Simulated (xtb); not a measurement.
xtb input (GFN1-xTB):

```bash
xtb mol.xyz --gfn 1 --sp --chrg -1 --uhf 1
```
mol.xyz:
```
4

C     -0.62771000     0.13746760    -0.11720572
C      0.57033210    -0.02366363     0.31751486
H     -1.11372761    -0.16846940    -1.06751401
H      1.45799498    -0.51435441    -0.13434084
```

Output:

```
-----------------------------------------------------------
     |                   =====================                   |
     |                           x T B                           |
     |                   =====================                   |
     |                         S. Grimme                         |
     |          Mulliken Center for Theoretical Chemistry        |
     |                    University of Bonn                     |
      -----------------------------------------------------------

   xtb is free software: you can redistribute it and/or modify it under
   the terms of the GNU Lesser General Public License as published by
   the Free Software Foundation, either version 3 of the License, or
   (at your option) any later version.

   xtb is distributed in the hope that it will be useful,
   but WITHOUT ANY WARRANTY; without even the implied warranty of
   MERCHANTABILITY or FITNESS FOR A PARTICULAR PURPOSE.  See the
   GNU Lesser General Public License for more details.

   Cite this work as:
   * C. Bannwarth, E. Caldeweyher, S. Ehlert, A. Hansen, P. Pracht,
     J. Seibert, S. Spicher, S. Grimme, WIREs Comput. Mol. Sci., 2020, 11,
     e01493. DOI: 10.1002/wcms.1493

   for GFN2-xTB:
   * C. Bannwarth, S. Ehlert and S. Grimme., J. Chem. Theory Comput., 2019,
     15, 1652-1671. DOI: 10.1021/acs.jctc.8b01176
   for GFN1-xTB:
   * S. Grimme, C. Bannwarth, P. Shushkov, J. Chem. Theory Comput., 2017,
     13, 1989-2009. DOI: 10.1021/acs.jctc.7b00118
   for GFN0-xTB:
   * P. Pracht, E. Caldeweyher, S. Ehlert, S. Grimme, ChemRxiv, 2019, preprint.
     DOI: 10.26434/chemrxiv.8326202.v1
   for GFN-FF:
   * S. Spicher and S. Grimme, Angew. Chem. Int. Ed., 2020, 59, 15665-15673.
     DOI: 10.1002/anie.202004239

   for ALPB and GBSA implicit solvation:
   * S. Ehlert, M. Stahn, S. Spicher, S. Grimme, J. Chem. Theory Comput.,
     2021, 17, 4250-4261. DOI: 10.1021/acs.jctc.1c00471

   for ddCOSMO and CPCM-X implicit solvation:
   * M. Stahn, S. Ehlert, S. Grimme, J. Phys. Chem. A,
     2023, XX, XXXX-XXXX. DOI: 10.1021/acs.jpca.3c04382

   for DFT-D4:
   * E. Caldeweyher, C. Bannwarth and S. Grimme, J. Chem. Phys., 2017,
     147, 034112. DOI: 10.1063/1.4993215
   * E. Caldeweyher, S. Ehlert, A. Hansen, H. Neugebauer, S. Spicher,
     C. Bannwarth and S. Grimme, J. Chem. Phys., 2019, 150, 154122.
     DOI: 10.1063/1.5090222
   * E. Caldeweyher, J.-M. Mewes, S. Ehlert and S. Grimme, Phys. Chem. Chem. Phys.
     2020, 22, 8499-8512. DOI: 10.1039/D0CP00502A

   for sTDA-xTB:
   * S. Grimme and C. Bannwarth, J. Chem. Phys., 2016, 145, 054103.
     DOI: 10.1063/1.4959605

   in the mass-spec context:
   * V. Asgeirsson, C. Bauer and S. Grimme, Chem. Sci., 2017, 8, 4879.
     DOI: 10.1039/c7sc00601b
   * J. Koopman and S. Grimme, ACS Omega 2019, 4, 12, 15120-15133.
     DOI: 10.1021/acsomega.9b02011

   for metadynamics refer to:
   * S. Grimme, J. Chem. Theory Comput., 2019, 155, 2847-2862
     DOI: 10.1021/acs.jctc.9b00143

   for SPH calculations refer to:
   * S. Spicher and S. Grimme, J. Chem. Theory Comput., 2021, 17, 1701-1714
     DOI: 10.1021/acs.jctc.0c01306

   for ONIOM refer to:
   * C. Plett, A. Katbashev, S. Ehlert, S. Grimme, M. Bursch,
     Phys. Chem. Chem. Phys., 2023, 25, 17860-17868. DOI: 10.1039/D3CP02178E

   for DIPRO refer to:
   * J. Kohn, N. Gildemeister, S. Grimme, D. Fazzi, A. Hansen,
     J. Chem. Phys., 2023, just accepted.

   for PTB refer to:
   * S. Grimme, M. Mueller, A. Hansen, J. Chem. Phys., 2023, 158, 124111.
     DOI: 10.1063/5.0137838

   with help from (in alphabetical order)
   P. Atkinson, C. Bannwarth, F. Bohle, G. Brandenburg, E. Caldeweyher
   M. Checinski, S. Dohm, S. Ehlert, S. Ehrlich, I. Gerasimov, C. Hölzer
   A. Katbashev, J. Kohn, J. Koopman, C. Lavigne, S. Lehtola, F. März, M. Müller,
   F. Musil, H. Neugebauer, J. Pisarek, C. Plett, P. Pracht, F. Pultar,
   J. Seibert, P. Shushkov, S. Spicher, M. Stahn, M. Steiner, T. Strunk,
   J. Stückrath, T. Rose, and J. Unsleber

   ID    Z sym.   atoms
    1    6 C      1, 2
    2    1 H      3, 4

           -------------------------------------------------
          |                Calculation Setup                |
           -------------------------------------------------

           -------------------------------------------------
          |                 G F N 1 - x T B                 |
           -------------------------------------------------

        Reference                      10.1021/acs.jctc.7b00118
      * Hamiltonian:
        H0-scaling (s, p, d)           1.850000    2.250000    2.000000
        zeta-weighting                 0.000000
      * Dispersion:
        s8                             2.400000
        a1                             0.630000
        a2                             5.000000
        s9                             0.000000
      * Repulsion:
        kExp                           1.500000
        rExp                           1.000000
      * Coulomb:
        alpha                          2.000000
        third order                    atomic
        anisotropic                    false
      * Halogen bond correction:
        rad-scale                      1.300000
        damping                        0.440000

          ...................................................
          :                      SETUP                      :
          :.................................................:
          :  # basis functions                  12          :
          :  # atomic orbitals                  12          :
          :  # shells                            8          :
          :  # electrons                        11          :
          :  # halogen bonds                     0          :
          :  max. iterations                   250          :
          :  Hamiltonian                  GFN1-xTB          :
          :  restarted?                      false          :
          :  GBSA solvation                  false          :
          :  PC potential                    false          :
          :  electronic temp.          300.0000000     K    :
          :  accuracy                    1.0000000          :
          :  -> integral cutoff          0.2500000E+02      :
          :  -> integral neglect         0.1000000E-07      :
          :  -> SCF convergence          0.1000000E-05 Eh   :
          :  -> wf. convergence          0.2000000E-04 e    :
          :  Broyden damping             0.4000000          :
          :  net charge                         -1          :
          :  unpaired electrons                  1          :
          ...................................................

 iter      E             dE          RMSdq      gap      omega  full diag
   1     -5.3880079 -0.538801E+01  0.104E+01    2.73       0.0  T
   2     -5.3900399 -0.203202E-02  0.622E+00    2.69       1.0  T
   3     -5.3902859 -0.246021E-03  0.302E-01    2.64       1.0  T
   4     -5.3903906 -0.104682E-03  0.632E-03    2.66       7.9  T
   5     -5.3903906 -0.467051E-07  0.192E-04    2.66     260.2  T
   6     -5.3903906 -0.139355E-11  0.310E-05    2.66    1612.6  T

   *** convergence criteria satisfied after 6 iterations ***

         #    Occupation            Energy/Eh            Energy/eV
      -------------------------------------------------------------
         1        2.0000           -0.2998445              -8.1592
         2        2.0000           -0.2582370              -7.0270
         3        2.0000           -0.2230294              -6.0689
         4        2.0000           -0.1207639              -3.2862
         5        2.0000           -0.0966631              -2.6303
         6        1.0000            0.0051320               0.1396 (HOMO)
         7                          0.1027982               2.7973 (LUMO)
         8                          0.1922756               5.2321
         9                          0.1961571               5.3377
        10                          0.5397990              14.6887
        11                          0.6212896              16.9062
        12                          1.0685973              29.0780
      -------------------------------------------------------------
                  HL-Gap            0.0976662 Eh            2.6576 eV
             Fermi-level            0.0040998 Eh            0.1116 eV

 SCC (total)                   0 d,  0 h,  0 min,  0.004 sec
 SCC setup                      ...        0 min,  0.000 sec (  4.681%)
 Dispersion                     ...        0 min,  0.000 sec (  3.310%)
 classical contributions        ...        0 min,  0.000 sec (  1.244%)
 integral evaluation            ...        0 min,  0.001 sec ( 18.068%)
 iterations                     ...        0 min,  0.001 sec ( 38.998%)
 molecular gradient             ...        0 min,  0.001 sec ( 26.014%)
 printout                       ...        0 min,  0.000 sec (  7.144%)

         :::::::::::::::::::::::::::::::::::::::::::::::::::::
         ::                     SUMMARY                     ::
         :::::::::::::::::::::::::::::::::::::::::::::::::::::
         :: total energy              -5.299290100274 Eh    ::
         :: gradient norm              0.017887604176 Eh/a0 ::
         :: HOMO-LUMO gap              2.657633266482 eV    ::
         ::.................................................::
         :: SCC energy                -5.390390645355 Eh    ::
         :: -> electrostatic           0.159347631392 Eh    ::
         :: repulsion energy           0.091612509265 Eh    ::
         :: dispersion energy         -0.000511964184 Eh    ::
         :: halogen bond corr.         0.000000000000 Eh    ::
         :: add. restraining           0.000000000000 Eh    ::
         :: total charge              -1.000000000000 e     ::
         :::::::::::::::::::::::::::::::::::::::::::::::::::::

           -------------------------------------------------
          |                Property Printout                |
           -------------------------------------------------

    * Orbital Energies and Occupations

         #    Occupation            Energy/Eh            Energy/eV
      -------------------------------------------------------------
         1        2.0000           -0.2998445              -8.1592
         2        2.0000           -0.2582370              -7.0270
         3        2.0000           -0.2230294              -6.0689
         4        2.0000           -0.1207639              -3.2862
         5        2.0000           -0.0966631              -2.6303
         6        1.0000            0.0051320               0.1396 (HOMO)
         7                          0.1027982               2.7973 (LUMO)
         8                          0.1922756               5.2321
         9                          0.1961571               5.3377
        10                          0.5397990              14.6887
        11                          0.6212896              16.9062
        12                          1.0685973              29.0780
      -------------------------------------------------------------
                  HL-Gap            0.0976662 Eh            2.6576 eV
             Fermi-level            0.0040998 Eh            0.1116 eV

  Mulliken/CM5 charges         n(s)   n(p)   n(d)
     1C    -0.41304 -0.46165   1.171  3.242  0.000
     2C    -0.41304 -0.46165   1.171  3.242  0.000
     3H    -0.08696 -0.03835   1.087  0.000  0.000
     4H    -0.08696 -0.03835   1.087  0.000  0.000

Wiberg/Mayer (AO) data.
largest (>0.10) Wiberg bond orders for each atom

 ---------------------------------------------------------------------------
     #   Z sym  total        # sym  WBO       # sym  WBO       # sym  WBO
 ---------------------------------------------------------------------------
     1   6 C    3.536 --     2 C    2.523     3 H    0.985
Note: The following floating-point exceptions are signalling: IEEE_DENORMAL
normal termination of xtb
     2   6 C    3.536 --     1 C    2.523     4 H    0.985
     3   1 H    1.021 --     1 C    0.985
     4   1 H    1.021 --     2 C    0.985
 ---------------------------------------------------------------------------

Topologies differ in total number of bonds
Writing topology from bond orders to xtbtopo.mol

 dipole moment from electron density (au)
     X       Y       Z
   0.1603  -0.3178  -0.5594  total (Debye):    1.685

           -------------------------------------------------
          | TOTAL ENERGY               -5.299290100274 Eh   |
          | GRADIENT NORM               0.017887604176 Eh/α |
          | HOMO-LUMO GAP               2.657633266482 eV   |
           -------------------------------------------------

------------------------------------------------------------------------
------------------------------------------------------------------------
 total:
 SCF:
```
